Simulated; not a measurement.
For 1T (CdI2-type) HfSe2, PBEsol+SOC (PAW) gives:

* **lattice constant a**: 3.701 Å
* **c axis length**: 6.202 Å
* **bulk modulus**: 19.1 GPa

Problem. What does r²SCAN+rVV10 (plane waves, PAW) give for the same quantities?

Solution. 
- lattice constant a: 3.751 Å (increases by 1.4 %)
- lattice parameter c: 6.207 Å (grows by 0.1 %)
- bulk modulus: 28.3 GPa (grows by 48 %)

For comparison: lattice constant a 3.748 Å (measured, temperature not stated, no zero-point or thermal correction; as tabulated in Björkman (2014), arXiv:1406.2436); lattice parameter c 6.153 Å (measured, temperature not stated, zero-point anharmonic expansion removed (computed with revB86b-DF2); no thermal correction; as tabulated in Björkman (2014), arXiv:1406.2436).

Changes are worked out from the printed values.

Unless a cell is named, each level is at its own relaxed cell (PBEsol+SOC 24.53, r²SCAN+rVV10 25.22 Å³/atom).

Levels without +SOC leave out spin–orbit coupling, which shifts energies and cells of such heavy elements.

Caveats: the cell comes from a level without a dispersion term, which matters for the spacing of layers, chains or molecules (PBEsol+SOC). The program's density-functional and Hartree–Fock values are scalar-relativistic unless marked +SOC, with PAW data made under PBE.
